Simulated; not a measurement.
**Question.** La₂O₃ (La2O3 or Ni2Al3 type, P-3m1) is relaxed with DFT-PBE with PAW potentials. What lattice parameters of the conventional cell result?

**Answer.** a = 3.940 Å, c = 6.188 Å.

**Question.** Give the free coordinates with the occupied sites.

**Answer.** In one choice of origin and axes:

```csv
atom,site,symmetry,x,y,z
La,2d,3m.,0.3333,0.6667,0.2474
O,2d,3m.,0.6667,0.3333,0.3547
O,1a,-3m.,0.0000,0.0000,0.0000
```

**Question.** Is it a metal or does it have a gap at this level?

**Answer.** A gap of 3.83 eV, indirect.

Measured, for comparison: gap (eV) 5.50 [optical gap; temperature not stated; phase assumed; as given in arXiv:1208.0503] against 3.83; a (Å) 3.934 [room temperature; 300 K; as given in Juan A. Santana, Jaron T. Krogel, Paul R. C. Kent et al., The Journal of Chemical Physics (2016), arXiv:1608.06321] against 3.940; c (Å) 6.130 [temperature not stated; as given in arXiv:1107.4261] against 6.188. The calculation is for a static lattice.

The PBE relaxation kept the symmetry of its start; phonons on a q-mesh show no instability. Scalar-relativistic: spin–orbit coupling is off unless named, which matters more the heavier the elements.

Potentials: the later of the program's two PAW sets.
